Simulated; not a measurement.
SbI$_{3}$ in space group R-3 (No. 148; Sb on 6c, I on 18f), plane-wave PAW LDA, all energies at zero smearing, with the estimated change up to a 700 eV cutoff added, with one set of potentials and settings (totals compare only within such a set). Cell of 8 atoms (2 Sb, 6 I): -56809.332 eV.

```json
[
 {"element": "Sb", "reference phase": "R-3m, 2 atoms in the cell", "E (eV/atom)": "-6335.8223"},
 {"element": "I", "reference phase": "Cmce, 4 atoms in the cell", "E (eV/atom)": "-7355.8618"}
]
```

Formation energy per atom, worked out: (-56809.332 − 2×(-6335.8223) − 6×(-7355.8618))/8 = -0.315 eV/atom (-30 kJ per mol of atoms), at 0 K, without zero-point energy or fitted corrections.

Measured, for comparison: ΔH_f (eV/atom) -0.26 [room temperature; 298 K; as given in Amanda Wang, Ryan Kingsbury, Matthew McDermott et al., Scientific Reports (2021), doi:10.1038/s41598-021-94550-5] against -0.31. The calculation is for a static lattice.

The first step of the workflow began from a Materials Project structure, measured or hypothetical; the Crystallography Open Database files this formula in space group No. 148, but the cells were not matched. Whether it is the stable phase at ambient conditions was not checked. The cell was relaxed with LDA under the symmetry of its start; its stability against distortions is not shown here. A crystal of weakly bound layers computed without a dispersion correction: the cell and the soft elastic constants depend strongly on that. The references are the lowest solids computed at this level, not always the standard phases. Spin–orbit coupling is left out wherever it is not named.

Potentials: the later of the program's two PAW sets.
